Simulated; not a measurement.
**BHCl (doublet): PBE, r2SCAN, PBE0, B3LYP, wB97M-V, B2PLYP, RPA-PBE over vertical spin and charge gaps, cc-pVTZ**

Aim: run BHCl (doublet) with these functionals over vertical spin and charge gaps, and hold them against the top wave-function level at the same points.

Program: an electronic-structure code, Gaussian basis. Level of theory: cc-pVTZ, all electrons in the functionals, frozen cores in the correlation of double hybrids and RPA. These are calculated values, not measurements.

The runs, in order: PBE, r2SCAN, PBE0, B3LYP, wB97M-V, B2PLYP, RPA-PBE, at charge 0, doublet; charge 0, quartet; charge 1, singlet; charge 1, triplet.

11 further runs of the same task are left out: 7 for a known fault of the program, 4 set aside as unsound or not needed.

**1. The geometry**

The geometry is a PBE0/def2-TZVP stationary point (not a proven minimum).

3 atoms, charge 0, spin multiplicity 2.

Atoms are counted from 1 here; the program's logs count them from 0.

Bond lengths: B1–Cl2 1.710 Å, B1–H3 1.193 Å. Angles: Cl2–B1–H3 123.6°.

No dispersion term is added; wB97M-V holds VV10 nonlocal correlation. B3LYP takes the VWN-RPA correlation.

The geometry shown and the zero of energy belong to the point charge 0, doublet. The yardstick, UCCSDT(Q), and other wave-function levels (R restricted, U unrestricted, valence and pair active spaces) come from earlier runs.

**2. PBE, charge 0, doublet**

in.yaml reads:

```yaml
crystal:
  periodic: [false, false, false]
  atoms:
    - {symbol: B, position_ang: [0.000000, -0.186113, 1.254645]}
    - {symbol: Cl, position_ang: [0.000000, 0.036461, -0.440547]}
    - {symbol: H, position_ang: [0.000000, 0.713740, 2.038566]}
basis:
  gaussian: {orbitals: cc-pVTZ}
magnetization: {spin_polarized: true, initial_magnetization: 1}
hamiltonian: {xc: {name: PBE}}
output: {orbitals: {seedname: orbitals}}
```

On the command line:

```sh
$ dft run in.yaml --threads 1 --pin off --events-out ev --progress --plain --max-ram 2816MiB --backend cpu
```

Standard output (excerpt; [...] marks lines left out):

```text
Functional definition: PBE
  name "PBE"
  cite "Perdew, Burke & Ernzerhof, Phys. Rev. Lett. 77, 3865 (1996) doi:10.1103/PhysRevLett.77.3865"
  parent pbe
[...]
545 factors; their error is unknown
[...]
mean field -13208.06609343 eV, -485.3874761849 hartree, gradient 2.5e-5 eV, S^2 0.752463; 0 other end points of the search recorded, 0 dependent functions left out
reference -13208.06612352 eV, -485.3874772906 hartree; 12, 11 occupied and 66, 67 virtual orbitals, 545 factors
Total energy: -13208.06612352 eV, -485.3874772906 hartree
```

Wall time 0.91 s (1 thread of AMD EPYC 7R13, shared host).

From the report: ⟨S²⟩ of the determinant 0.752 (pure doublet: 0.75).

**3. PBE, charge 0, quartet**

Edit in.yaml of step 2 so:

```diff
@@ -8,3 +8,3 @@
   gaussian: {orbitals: cc-pVTZ}
-magnetization: {spin_polarized: true, initial_magnetization: 1}
+magnetization: {spin_polarized: true, initial_magnetization: 3}
 hamiltonian: {xc: {name: PBE}}
```

The command is unchanged.

Standard output (excerpt; [...] marks lines left out):

```text
Functional definition: PBE
  name "PBE"
  cite "Perdew, Burke & Ernzerhof, Phys. Rev. Lett. 77, 3865 (1996) doi:10.1103/PhysRevLett.77.3865"
  parent pbe
[...]
545 factors; their error is unknown
[...]
mean field -13202.59979272 eV, -485.1865933389 hartree, gradient 1.1e-5 eV, S^2 3.753261; 4 other end points of the search recorded, 0 dependent functions left out
reference -13202.59982386 eV, -485.1865944834 hartree; 13, 10 occupied and 65, 68 virtual orbitals, 545 factors
Total energy: -13202.59982386 eV, -485.1865944834 hartree
```

Wall time 2 s (1 thread of AMD EPYC 7R13, shared host).

From the report: ⟨S²⟩ of the determinant 3.753 (pure quartet: 3.75).

From charge 0, doublet: +5.466 eV.

**4. PBE, charge 1, singlet**

Edit in.yaml of step 3 so:

```diff
@@ -8,3 +8,3 @@
   gaussian: {orbitals: cc-pVTZ}
-magnetization: {spin_polarized: true, initial_magnetization: 3}
+total_charge: 1
 hamiltonian: {xc: {name: PBE}}
```

Same command.

Standard output (excerpt; [...] marks lines left out):

```text
Functional definition: PBE
  name "PBE"
  cite "Perdew, Burke & Ernzerhof, Phys. Rev. Lett. 77, 3865 (1996) doi:10.1103/PhysRevLett.77.3865"
  parent pbe
[...]
545 factors; their error is unknown
[...]
mean field -13199.40875572 eV, -485.0693248923 hartree, gradient 2.2e-5 eV, S^2 0.000000; 0 other end points of the search recorded, 0 dependent functions left out
reference -13199.40878373 eV, -485.0693259215 hartree; 11, 11 occupied and 67, 67 virtual orbitals, 545 factors
Total energy: -13199.40878373 eV, -485.0693259215 hartree
```

Wall time 0.61 s (1 thread of AMD EPYC 7R13, shared host).

From charge 0, doublet: +8.657 eV.

**5. PBE, charge 1, triplet**

Edit in.yaml of step 4 so:

```diff
@@ -9,2 +9,3 @@
 total_charge: 1
+magnetization: {spin_polarized: true, initial_magnetization: 2}
 hamiltonian: {xc: {name: PBE}}
```

The command is unchanged.

Standard output (excerpt; [...] marks lines left out):

```text
Functional definition: PBE
  name "PBE"
  cite "Perdew, Burke & Ernzerhof, Phys. Rev. Lett. 77, 3865 (1996) doi:10.1103/PhysRevLett.77.3865"
  parent pbe
[...]
545 factors; their error is unknown
[...]
mean field -13195.57652055 eV, -484.9284928471 hartree, gradient 4.0e-5 eV, S^2 2.003255; 5 other end points of the search recorded, 0 dependent functions left out
reference -13195.57655049 eV, -484.9284939475 hartree; 12, 10 occupied and 66, 68 virtual orbitals, 545 factors
Total energy: -13195.57655049 eV, -484.9284939475 hartree
```

Run time: 3.2 s. Hardware: 1 thread of AMD EPYC 7R13, shared host.

From the report: ⟨S²⟩ of the determinant 2.003 (pure triplet: 2.00).

From charge 0, doublet: +12.490 eV.

**6. r2SCAN, charge 0, doublet**

in.yaml reads:

```yaml
crystal:
  periodic: [false, false, false]
  atoms:
    - {symbol: B, position_ang: [0.000000, -0.186113, 1.254645]}
    - {symbol: Cl, position_ang: [0.000000, 0.036461, -0.440547]}
    - {symbol: H, position_ang: [0.000000, 0.713740, 2.038566]}
basis:
  gaussian: {orbitals: cc-pVTZ}
magnetization: {spin_polarized: true, initial_magnetization: 1}
hamiltonian: {xc: {name: r2SCAN}}
output: {forces: true}
```

Same command.

Standard output:

```text
Functional definition: r2SCAN
  name "r2SCAN"
  cite "Furness, Kaplan, Ning, Perdew & Sun, J. Phys. Chem. Lett. 11, 8208 (2020) doi:10.1021/acs.jpclett.0c02405"
  cite "Furness, Kaplan, Ning, Perdew & Sun, J. Phys. Chem. Lett. 11, 9248 (2020) doi:10.1021/acs.jpclett.0c03077"
  parent r2scan
  parameter k0 = 0.174
  parameter k1 = 0.065
  parameter a1 = 4.9479
  exchange = r2scan_x(k0 = k0, k1 = k1, a1 = a1)
  correlation = r2scan_c
545 factors; their error is unknown
mean field evaluation 1: about -13211.9101 eV, gradient 1.3e1 eV
mean field evaluation 2: about -13211.1855 eV, gradient 1.8e1 eV
mean field evaluation 4: about -13213.1712 eV, gradient 6.3e-1 eV
mean field evaluation 8: about -13213.1570 eV, gradient 3.3e-2 eV
mean field evaluation 16: about -13213.1570 eV, gradient 2.9e-5 eV
mean field -13213.15697724 eV, -485.5745627142 hartree, gradient 2.9e-5 eV, S^2 0.753675; 0 other end points of the search recorded, 0 dependent functions left out
the calculation of the forces begins
reference -13213.15698711 eV, -485.5745630767 hartree; 12, 11 occupied and 66, 67 virtual orbitals, 545 factors
Total energy: -13213.15698711 eV, -485.5745630767 hartree
Atom 0 at     0.000000    -0.186113     1.254645 Å, force    -0.000000    -0.020218     0.247785 eV/Å
Atom 1 at     0.000000     0.036461    -0.440547 Å, force     0.000000     0.037552    -0.215158 eV/Å
Atom 2 at     0.000000     0.713740     2.038566 Å, force     0.000000    -0.017335    -0.032627 eV/Å
Dipole moment:     0.000000     0.096434     0.003470 e Å
```

Run time: 2.2 s. Hardware: 1 thread of AMD EPYC 7R13, shared host.

From the report: ⟨S²⟩ of the determinant 0.754 (pure doublet: 0.75).

**7. r2SCAN, charge 0, quartet**

Edit in.yaml of step 6 so:

```diff
@@ -8,4 +8,3 @@
   gaussian: {orbitals: cc-pVTZ}
-magnetization: {spin_polarized: true, initial_magnetization: 1}
+magnetization: {spin_polarized: true, initial_magnetization: 3}
 hamiltonian: {xc: {name: r2SCAN}}
-output: {forces: true}
```

Launched as before.

Standard output (excerpt; [...] marks lines left out):

```text
Functional definition: r2SCAN
  name "r2SCAN"
  cite "Furness, Kaplan, Ning, Perdew & Sun, J. Phys. Chem. Lett. 11, 8208 (2020) doi:10.1021/acs.jpclett.0c02405"
  cite "Furness, Kaplan, Ning, Perdew & Sun, J. Phys. Chem. Lett. 11, 9248 (2020) doi:10.1021/acs.jpclett.0c03077"
  parent r2scan
[...]
545 factors; their error is unknown
[...]
mean field -13207.67062247 eV, -485.3729428950 hartree, gradient 1.7e-5 eV, S^2 3.756383; 5 other end points of the search recorded, 0 dependent functions left out
reference -13207.67063270 eV, -485.3729432711 hartree; 13, 10 occupied and 65, 68 virtual orbitals, 545 factors
Total energy: -13207.67063270 eV, -485.3729432711 hartree
```

Run time: 4.8 s. Hardware: 1 thread of AMD EPYC 7R13, shared host.

From the report: ⟨S²⟩ of the determinant 3.756 (pure quartet: 3.75).

From charge 0, doublet: +5.486 eV.

**8. r2SCAN, charge 1, singlet**

Edit in.yaml of step 7 so:

```diff
@@ -8,3 +8,3 @@
   gaussian: {orbitals: cc-pVTZ}
-magnetization: {spin_polarized: true, initial_magnetization: 3}
+total_charge: 1
 hamiltonian: {xc: {name: r2SCAN}}
```

The command is unchanged.

Standard output (excerpt; [...] marks lines left out):

```text
Functional definition: r2SCAN
  name "r2SCAN"
  cite "Furness, Kaplan, Ning, Perdew & Sun, J. Phys. Chem. Lett. 11, 8208 (2020) doi:10.1021/acs.jpclett.0c02405"
  cite "Furness, Kaplan, Ning, Perdew & Sun, J. Phys. Chem. Lett. 11, 9248 (2020) doi:10.1021/acs.jpclett.0c03077"
  parent r2scan
[...]
545 factors; their error is unknown
[...]
mean field -13204.28202041 eV, -485.2484140663 hartree, gradient 1.9e-5 eV, S^2 0.000000; 0 other end points of the search recorded, 0 dependent functions left out
reference -13204.28202867 eV, -485.2484143697 hartree; 11, 11 occupied and 67, 67 virtual orbitals, 545 factors
Total energy: -13204.28202867 eV, -485.2484143697 hartree
```

It took 1.3 s on 1 thread of AMD EPYC 7R13, shared host.

From charge 0, doublet: +8.875 eV.

**9. r2SCAN, charge 1, triplet**

Edit in.yaml of step 8 so:

```diff
@@ -9,2 +9,3 @@
 total_charge: 1
+magnetization: {spin_polarized: true, initial_magnetization: 2}
 hamiltonian: {xc: {name: r2SCAN}}
```

Same command.

Standard output (excerpt; [...] marks lines left out):

```text
Functional definition: r2SCAN
  name "r2SCAN"
  cite "Furness, Kaplan, Ning, Perdew & Sun, J. Phys. Chem. Lett. 11, 8208 (2020) doi:10.1021/acs.jpclett.0c02405"
  cite "Furness, Kaplan, Ning, Perdew & Sun, J. Phys. Chem. Lett. 11, 9248 (2020) doi:10.1021/acs.jpclett.0c03077"
  parent r2scan
[...]
545 factors; their error is unknown
[...]
mean field -13200.59850022 eV, -485.1130471962 hartree, gradient 2.9e-5 eV, S^2 2.006393; 5 other end points of the search recorded, 0 dependent functions left out
reference -13200.59851066 eV, -485.1130475796 hartree; 12, 10 occupied and 66, 68 virtual orbitals, 545 factors
Total energy: -13200.59851066 eV, -485.1130475796 hartree
```

It took 5.5 s on 1 thread of AMD EPYC 7R13, shared host.

From the report: ⟨S²⟩ of the determinant 2.006 (pure triplet: 2.00).

From charge 0, doublet: +12.558 eV.

**10. PBE0, charge 0, doublet**

Edit in.yaml of step 9 so:

```diff
@@ -8,4 +8,4 @@
   gaussian: {orbitals: cc-pVTZ}
-total_charge: 1
-magnetization: {spin_polarized: true, initial_magnetization: 2}
-hamiltonian: {xc: {name: r2SCAN}}
+magnetization: {spin_polarized: true, initial_magnetization: 1}
+hamiltonian: {xc: {name: PBE0}}
+output: {forces: true, orbitals: {seedname: orbitals}}
```

The command is unchanged.

Standard output (excerpt; [...] marks lines left out):

```text
Functional definition: PBE0
  name "PBE0"
  cite "Adamo & Barone, J. Chem. Phys. 110, 6158 (1999) doi:10.1063/1.478522"
  cite "Perdew, Burke & Ernzerhof, Phys. Rev. Lett. 77, 3865 (1996) doi:10.1103/PhysRevLett.77.3865"
  parent pbe
[...]
571 factors; their error is unknown
[...]
mean field -13209.29106268 eV, -485.4324929745 hartree, gradient 3.6e-5 eV, S^2 0.752724; 0 other end points of the search recorded, 0 dependent functions left out
[...]
reference -13209.29108548 eV, -485.4324938122 hartree; 12, 11 occupied and 66, 67 virtual orbitals, 571 factors
Total energy: -13209.29108548 eV, -485.4324938122 hartree
Atom 0 at     0.000000    -0.186113     1.254645 Å, force     0.000000    -0.010239     0.107759 eV/Å
Atom 1 at     0.000000     0.036461    -0.440547 Å, force    -0.000000     0.017143    -0.092271 eV/Å
Atom 2 at     0.000000     0.713740     2.038566 Å, force    -0.000000    -0.006904    -0.015488 eV/Å
Dipole moment:     0.000000     0.101966     0.008819 e Å
```

Wall time 1.2 s (1 thread of AMD EPYC 7R13, shared host).

From the report: ⟨S²⟩ of the determinant 0.753 (pure doublet: 0.75).

**11. PBE0, charge 0, quartet**

Edit in.yaml of step 10 so:

```diff
@@ -8,4 +8,4 @@
   gaussian: {orbitals: cc-pVTZ}
-magnetization: {spin_polarized: true, initial_magnetization: 1}
+magnetization: {spin_polarized: true, initial_magnetization: 3}
 hamiltonian: {xc: {name: PBE0}}
-output: {forces: true, orbitals: {seedname: orbitals}}
+output: {orbitals: {seedname: orbitals}}
```

Same command.

Standard output (excerpt; [...] marks lines left out):

```text
Functional definition: PBE0
  name "PBE0"
  cite "Adamo & Barone, J. Chem. Phys. 110, 6158 (1999) doi:10.1063/1.478522"
  cite "Perdew, Burke & Ernzerhof, Phys. Rev. Lett. 77, 3865 (1996) doi:10.1103/PhysRevLett.77.3865"
  parent pbe
[...]
571 factors; their error is unknown
[...]
mean field -13203.63804456 eV, -485.2247483902 hartree, gradient 2.7e-5 eV, S^2 3.755545; 3 other end points of the search recorded, 0 dependent functions left out
reference -13203.63806770 eV, -485.2247492408 hartree; 13, 10 occupied and 65, 68 virtual orbitals, 571 factors
Total energy: -13203.63806770 eV, -485.2247492408 hartree
```

Run time: 2.1 s. Hardware: 1 thread of AMD EPYC 7R13, shared host.

From the report: ⟨S²⟩ of the determinant 3.756 (pure quartet: 3.75).

From charge 0, doublet: +5.653 eV.

**12. PBE0, charge 1, singlet**

Edit in.yaml of step 11 so:

```diff
@@ -8,3 +8,3 @@
   gaussian: {orbitals: cc-pVTZ}
-magnetization: {spin_polarized: true, initial_magnetization: 3}
+total_charge: 1
 hamiltonian: {xc: {name: PBE0}}
```

Launched as before.

Standard output (excerpt; [...] marks lines left out):

```text
Functional definition: PBE0
  name "PBE0"
  cite "Adamo & Barone, J. Chem. Phys. 110, 6158 (1999) doi:10.1063/1.478522"
  cite "Perdew, Burke & Ernzerhof, Phys. Rev. Lett. 77, 3865 (1996) doi:10.1103/PhysRevLett.77.3865"
  parent pbe
[...]
571 factors; their error is unknown
[...]
mean field -13200.45736826 eV, -485.1078606922 hartree, gradient 3.7e-5 eV, S^2 0.000000; 0 other end points of the search recorded, 0 dependent functions left out
reference -13200.45738943 eV, -485.1078614701 hartree; 11, 11 occupied and 67, 67 virtual orbitals, 571 factors
Total energy: -13200.45738943 eV, -485.1078614701 hartree
```

Wall time 0.86 s (1 thread of AMD EPYC 7R13, shared host).

From charge 0, doublet: +8.834 eV.

**13. PBE0, charge 1, triplet**

Edit in.yaml of step 12 so:

```diff
@@ -9,2 +9,3 @@
 total_charge: 1
+magnetization: {spin_polarized: true, initial_magnetization: 2}
 hamiltonian: {xc: {name: PBE0}}
```

Same command.

Standard output (excerpt; [...] marks lines left out):

```text
Functional definition: PBE0
  name "PBE0"
  cite "Adamo & Barone, J. Chem. Phys. 110, 6158 (1999) doi:10.1063/1.478522"
  cite "Perdew, Burke & Ernzerhof, Phys. Rev. Lett. 77, 3865 (1996) doi:10.1103/PhysRevLett.77.3865"
  parent pbe
[...]
571 factors; their error is unknown
[...]
mean field -13196.67438782 eV, -484.9688387252 hartree, gradient 1.3e-5 eV, S^2 2.004890; 1 other end points of the search recorded, 0 dependent functions left out
reference -13196.67441029 eV, -484.9688395510 hartree; 12, 10 occupied and 66, 68 virtual orbitals, 571 factors
Total energy: -13196.67441029 eV, -484.9688395510 hartree
```

Wall time 1.6 s (1 thread of AMD EPYC 7R13, shared host).

From the report: ⟨S²⟩ of the determinant 2.005 (pure triplet: 2.00).

From charge 0, doublet: +12.617 eV.

**14. B3LYP, charge 0, doublet**

Edit in.yaml of step 13 so:

```diff
@@ -8,5 +8,3 @@
   gaussian: {orbitals: cc-pVTZ}
-total_charge: 1
-magnetization: {spin_polarized: true, initial_magnetization: 2}
-hamiltonian: {xc: {name: PBE0}}
-output: {orbitals: {seedname: orbitals}}
+magnetization: {spin_polarized: true, initial_magnetization: 1}
+hamiltonian: {xc: {name: B3LYP}}
```

Same command.

Standard output (excerpt; [...] marks lines left out):

```text
Functional definition: B3LYP
  name "B3LYP"
  cite "Stephens, Devlin, Chabalowski & Frisch, J. Phys. Chem. 98, 11623 (1994) doi:10.1021/j100096a001"
  cite "Becke, Phys. Rev. A 38, 3098 (1988) doi:10.1103/PhysRevA.38.3098"
  cite "Lee, Yang & Parr, Phys. Rev. B 37, 785 (1988) doi:10.1103/PhysRevB.37.785"
  cite "Vosko, Wilk & Nusair, Can. J. Phys. 58, 1200 (1980) doi:10.1139/p80-159"
[...]
560 factors; their error is unknown
[...]
mean field -13214.99314551 eV, -485.6420406535 hartree, gradient 6.6e-6 eV, S^2 0.752142; 0 other end points of the search recorded, 0 dependent functions left out
reference -13214.99333837 eV, -485.6420477408 hartree; 12, 11 occupied and 66, 67 virtual orbitals, 560 factors
Total energy: -13214.99333837 eV, -485.6420477408 hartree
```

It took 1.3 s on 1 thread of AMD EPYC 7R13, shared host.

From the report: ⟨S²⟩ of the determinant 0.752 (pure doublet: 0.75).

**15. B3LYP, charge 0, quartet**

Edit in.yaml of step 14 so:

```diff
@@ -8,3 +8,3 @@
   gaussian: {orbitals: cc-pVTZ}
-magnetization: {spin_polarized: true, initial_magnetization: 1}
+magnetization: {spin_polarized: true, initial_magnetization: 3}
 hamiltonian: {xc: {name: B3LYP}}
```

The command is unchanged.

Standard output (excerpt; [...] marks lines left out):

```text
Functional definition: B3LYP
  name "B3LYP"
  cite "Stephens, Devlin, Chabalowski & Frisch, J. Phys. Chem. 98, 11623 (1994) doi:10.1021/j100096a001"
  cite "Becke, Phys. Rev. A 38, 3098 (1988) doi:10.1103/PhysRevA.38.3098"
  cite "Lee, Yang & Parr, Phys. Rev. B 37, 785 (1988) doi:10.1103/PhysRevB.37.785"
  cite "Vosko, Wilk & Nusair, Can. J. Phys. 58, 1200 (1980) doi:10.1139/p80-159"
[...]
560 factors; their error is unknown
[...]
mean field -13209.21262558 eV, -485.4296104642 hartree, gradient 1.3e-5 eV, S^2 3.754868; 1 other end points of the search recorded, 0 dependent functions left out
reference -13209.21281547 eV, -485.4296174425 hartree; 13, 10 occupied and 65, 68 virtual orbitals, 560 factors
Total energy: -13209.21281547 eV, -485.4296174425 hartree
```

It took 1.6 s on 1 thread of AMD EPYC 7R13, shared host.

From the report: ⟨S²⟩ of the determinant 3.755 (pure quartet: 3.75).

From charge 0, doublet: +5.781 eV.

**16. B3LYP, charge 1, singlet**

Edit in.yaml of step 15 so:

```diff
@@ -8,3 +8,3 @@
   gaussian: {orbitals: cc-pVTZ}
-magnetization: {spin_polarized: true, initial_magnetization: 3}
+total_charge: 1
 hamiltonian: {xc: {name: B3LYP}}
```

Launched as before.

Standard output (excerpt; [...] marks lines left out):

```text
Functional definition: B3LYP
  name "B3LYP"
  cite "Stephens, Devlin, Chabalowski & Frisch, J. Phys. Chem. 98, 11623 (1994) doi:10.1021/j100096a001"
  cite "Becke, Phys. Rev. A 38, 3098 (1988) doi:10.1103/PhysRevA.38.3098"
  cite "Lee, Yang & Parr, Phys. Rev. B 37, 785 (1988) doi:10.1103/PhysRevB.37.785"
  cite "Vosko, Wilk & Nusair, Can. J. Phys. 58, 1200 (1980) doi:10.1139/p80-159"
[...]
560 factors; their error is unknown
[...]
mean field -13206.19824640 eV, -485.3188340724 hartree, gradient 5.7e-5 eV, S^2 0.000000; 0 other end points of the search recorded, 0 dependent functions left out
reference -13206.19842941 eV, -485.3188407981 hartree; 11, 11 occupied and 67, 67 virtual orbitals, 560 factors
Total energy: -13206.19842941 eV, -485.3188407981 hartree
```

It took 0.61 s on 1 thread of AMD EPYC 7R13, shared host.

From charge 0, doublet: +8.795 eV.

**17. B3LYP, charge 1, triplet**

Edit in.yaml of step 16 so:

```diff
@@ -9,2 +9,3 @@
 total_charge: 1
+magnetization: {spin_polarized: true, initial_magnetization: 2}
 hamiltonian: {xc: {name: B3LYP}}
```

The command is unchanged.

Standard output (excerpt; [...] marks lines left out):

```text
Functional definition: B3LYP
  name "B3LYP"
  cite "Stephens, Devlin, Chabalowski & Frisch, J. Phys. Chem. 98, 11623 (1994) doi:10.1021/j100096a001"
  cite "Becke, Phys. Rev. A 38, 3098 (1988) doi:10.1103/PhysRevA.38.3098"
  cite "Lee, Yang & Parr, Phys. Rev. B 37, 785 (1988) doi:10.1103/PhysRevB.37.785"
  cite "Vosko, Wilk & Nusair, Can. J. Phys. 58, 1200 (1980) doi:10.1139/p80-159"
[...]
560 factors; their error is unknown
[...]
mean field -13202.34768407 eV, -485.1773285168 hartree, gradient 1.5e-5 eV, S^2 2.004069; 1 other end points of the search recorded, 0 dependent functions left out
reference -13202.34786651 eV, -485.1773352215 hartree; 12, 10 occupied and 66, 68 virtual orbitals, 560 factors
Total energy: -13202.34786651 eV, -485.1773352215 hartree
```

Wall time 1.6 s (1 thread of AMD EPYC 7R13, shared host).

From the report: ⟨S²⟩ of the determinant 2.004 (pure triplet: 2.00).

From charge 0, doublet: +12.645 eV.

[end of part 1 of 2]
